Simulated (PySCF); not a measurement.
# r2SCAN/STO-3G run of CH4O (methanol)

Aim: the energy change on altering one bond length of CH4O (methanol) at r2SCAN/STO-3G, from 2 runs. The job is set up through a Python script.

Program for the calculation: PySCF 2.14.0.

8 further runs of the same task are left out: 8 set aside as unsound or not needed.

## Step 1: The molecule

CH4O: 6 atoms, total charge 0, spin state singlet. As SMILES, `CO`. The shape is that of a PBE0-D4/def2-TZVP optimisation.

Bond lengths: C1–O2 1.409 Å, C1–H3 1.090 Å, C1–H4 1.097 Å, C1–H5 1.097 Å, O2–H6 0.959 Å. Angles: C1–O2–H6 108.5°, O2–C1–H3 107.0°, O2–C1–H4 112.4°, O2–C1–H5 112.4°, H3–C1–H4 108.1°, H3–C1–H5 108.1°, H4–C1–H5 108.6°.

## Step 2: The energy at r2SCAN/STO-3G

Contents of start.xyz:

```xyz
6

C     -0.088400    -0.207400    -0.275700
O     -0.165000     0.316500     1.030100
H     -0.864700    -0.968400    -0.360900
H      0.878800    -0.683600    -0.479200
H     -0.272700     0.554400    -1.043400
H      0.512100     0.988500     1.129100
```

Contents of input.py:

```python
# CO
from pyscf import gto, dft

molecule = gto.M(
    atom='start.xyz',
    basis='sto-3g',
    max_memory=1860,
    charge=0,
    verbose=3,
)

myscf = dft.RKS(molecule, xc='r2scan')
myscf.conv_tol = 1e-10
myscf.grids.level = 5
myscf.kernel()
if not myscf.converged:
    myscf = myscf.newton().run(myscf.mo_coeff, myscf.mo_occ)

energy = myscf.e_tot
print('E(%s) = %.9f' % ('R2SCAN', energy))
```

Launch:

```console
$ OMP_NUM_THREADS=1 python input.py
```

Log:

```text
converged SCF energy = -114.120824159171
E(R2SCAN) = -114.120824159
```

Wall time 2.6 s (1 thread of Arm Neoverse V2, shared host); peak memory 0.18 GiB.

## Step 3: The distorted shape at the same level

Contents of input.py:

```python
from pyscf import gto, dft

mol = gto.Mole()
mol.atom = '''
C     -0.050100    -0.469353    -0.928608
O     -0.165000     0.316500     1.030100
H     -0.826400    -1.230353    -1.013808
H      0.917100    -0.945553    -1.132108
H     -0.234400     0.292447    -1.696308
H      0.512100     0.988500     1.129100
'''
mol.verbose = 4
mol.max_memory = 1860
mol.basis = 'sto-3g'
mol.build()

myscf = dft.RKS(mol)
myscf.xc = 'r2scan'
myscf.conv_tol = 1e-10
myscf.grids.level = 5
myscf.kernel()
if not myscf.converged:
    myscf = myscf.newton().run(myscf.mo_coeff, myscf.mo_occ)

etot = myscf.e_tot
print(f'total energy: {etot:.8f} hartree')
```

Launch:

```console
$ OMP_NUM_THREADS=1 python input.py
```

Log:

```text
PySCF version 2.14.0

[INPUT] num. atoms = 6
[INPUT] num. electrons = 18
[INPUT] charge = 0
[INPUT] spin (= nelec alpha-beta = 2S) = 0
[INPUT] symmetry False subgroup None
[INPUT] Mole.unit = angstrom
[INPUT] Symbol           X                Y                Z      unit          X                Y                Z       unit  Magmom
[INPUT]  1 C     -0.050100000000  -0.469353000000  -0.928608000000 AA   -0.094675278841  -0.886948625743  -1.754814797080 Bohr   0.0
[INPUT]  2 O     -0.165000000000   0.316500000000   1.030100000000 AA   -0.311804810553   0.598098318425   1.946606880914 Bohr   0.0
[INPUT]  3 H     -0.826400000000  -1.230353000000  -1.013808000000 AA   -1.561669669341  -2.325030206537  -1.915819462893 Bohr   0.0
[INPUT]  4 H      0.917100000000  -0.945553000000  -1.132108000000 AA    1.733067828839  -1.786836206261  -2.139374063429 Bohr   0.0
[INPUT]  5 H     -0.234400000000   0.292447000000  -1.696308000000 AA   -0.442951803598   0.552644735951  -3.205557542909 Bohr   0.0
[INPUT]  6 H      0.512100000000   0.988500000000   1.129100000000 AA    0.967728748390   1.867994274133   2.133689767246 Bohr   0.0

nuclear repulsion = 32.4682401711721
number of shells = 10
number of NR pGTOs = 42
number of NR cGTOs = 14
basis = sto-3g
ecp = {}

******** <class 'pyscf.dft.rks.RKS'> ********
method = RKS
initial guess = minao
damping factor = 0
level_shift factor = 0
DIIS = <class 'pyscf.scf.diis.CDIIS'>
diis_start_cycle = 1
diis_space = 8
diis_damp = 0
SCF conv_tol = 1e-10
SCF conv_tol_grad = None
SCF max_cycles = 50
direct_scf = True
direct_scf_tol = 1e-13
XC library pyscf.dft.libxc version 7.0.0
    S. Lehtola, C. Steigemann, M. J.T. Oliveira, and M. A.L. Marques.,  SoftwareX 7, 1–5 (2018)
XC functionals = r2scan
    J. W. Furness, A. D. Kaplan, J. Ning, J. P. Perdew, and J. Sun.,  J. Phys. Chem. Lett. 11, 8208-8215 (2020)
    J. W. Furness, A. D. Kaplan, J. Ning, J. P. Perdew, and J. Sun.,  J. Phys. Chem. Lett. 11, 9248-9248 (2020)
    J. W. Furness, A. D. Kaplan, J. Ning, J. P. Perdew, and J. Sun.,  J. Phys. Chem. Lett. 11, 8208-8215 (2020)
    J. W. Furness, A. D. Kaplan, J. Ning, J. P. Perdew, and J. Sun.,  J. Phys. Chem. Lett. 11, 9248-9248 (2020)
radial grids:
    Treutler-Ahlrichs [JCP 102, 346 (1995); DOI:10.1063/1.469408] (M4) radial grids

becke partition: Becke, JCP 88, 2547 (1988); DOI:10.1063/1.454033
pruning grids: <function nwchem_prune>
grids dens level: 5
symmetrized grids: False
atomic radii adjust function: <function treutler_atomic_radii_adjust>
small_rho_cutoff = 0
Set gradient conv threshold to 1e-05
Initial guess from minao.
tot grids = 180120
init E= -113.78316032983
  HOMO = -0.301370660033527  LUMO = -0.12300129142147  gap/eV = 4.85368
cycle= 1 E= -113.81949351226  delta_E= -0.0363  |g|= 0.605  |ddm|= 2.55
  HOMO = 0.236340413175275  LUMO = 0.248862983628426  gap/eV = 0.34076
cycle= 2 E= -113.149815773887  delta_E= 0.67  |g|= 1.22  |ddm|= 2.85
  HOMO = -0.0550189793935665  LUMO = 0.0411222495055645  gap/eV = 2.61614
cycle= 3 E= -113.99173230956  delta_E= -0.842  |g|= 0.115  |ddm|= 2.24
  HOMO = -0.0956698356131495  LUMO = -0.0154663889388097  gap/eV = 2.18245
cycle= 4 E= -113.995527281465  delta_E= -0.00379  |g|= 0.0481  |ddm|= 0.228
  HOMO = -0.0836372546340738  LUMO = -0.00402358969928635  gap/eV = 2.16640
cycle= 5 E= -113.99630969585  delta_E= -0.000782  |g|= 0.00802  |ddm|= 0.0735
  HOMO = -0.0828927684384002  LUMO = -0.00408945108076242  gap/eV = 2.14435
cycle= 6 E= -113.996335638273  delta_E= -2.59e-05  |g|= 0.000736  |ddm|= 0.0101
  HOMO = -0.0828890582669193  LUMO = -0.00403557061986182  gap/eV = 2.14571
cycle= 7 E= -113.996335667859  delta_E= -2.96e-08  |g|= 0.000609  |ddm|= 0.000428
  HOMO = -0.0828415033649323  LUMO = -0.00402223470524521  gap/eV = 2.14478
cycle= 8 E= -113.996335807538  delta_E= -1.4e-07  |g|= 0.000184  |ddm|= 0.000611
  HOMO = -0.0828211500622636  LUMO = -0.00401481188633906  gap/eV = 2.14443
cycle= 9 E= -113.996335821095  delta_E= -1.36e-08  |g|= 8.78e-06  |ddm|= 0.000235
  HOMO = -0.0828199944091252  LUMO = -0.00401417779938079  gap/eV = 2.14442
cycle= 10 E= -113.996335821127  delta_E= -3.25e-11  |g|= 5.99e-08  |ddm|= 1.26e-05
  HOMO = -0.0828199791690128  LUMO = -0.0040141833540237  gap/eV = 2.14441
Extra cycle  E= -113.996335821127  delta_E= 8.53e-14  |g|= 2.05e-07  |ddm|= 3.64e-07
converged SCF energy = -113.996335821127
total energy: -113.99633582 hartree
```

It took 2.9 s on 1 thread of Arm Neoverse V2, shared host; peak memory 0.18 GiB.

## Step 4: What came out

Level: r2SCAN/STO-3G.

| quantity | value |
| --- | --- |
| first shape: total energy | -114.12082 Eh |
| first shape: dipole moment | 1.35 D |
| first shape: HOMO energy | -2.54 eV |
| first shape: LUMO energy | 8.37 eV |
| first shape: HOMO–LUMO gap | 10.91 eV |
| distorted shape: total energy | -113.99634 Eh |
| distorted shape: dipole moment | 1.40 D |
| distorted shape: HOMO energy | -2.25 eV |
| distorted shape: LUMO energy | -0.11 eV |
| distorted shape: HOMO–LUMO gap | 2.14 eV |
| energy change with the C1–O2 bond stretched from 1.409 to 2.114 Å | 3.388 eV |

In words: One bond (distorted shape) is far stretched, which a spin-restricted single reference describes badly; a broken-symmetry solution may lie lower. With the C1–O2 bond stretched from 1.409 to 2.114 Å the energy rises by 3.39 eV (78 kcal/mol). The first shape isn't relaxed at this level, so the change isn't measured from a minimum. A restricted reference can't describe the breaking bond well at this length. The minimal basis adds a large error of its own. Mulliken charges (first shape) run from -0.29 on O2 to +0.20 on H6. Mulliken charges (distorted shape) run from -0.22 on O2 to +0.18 on H6.
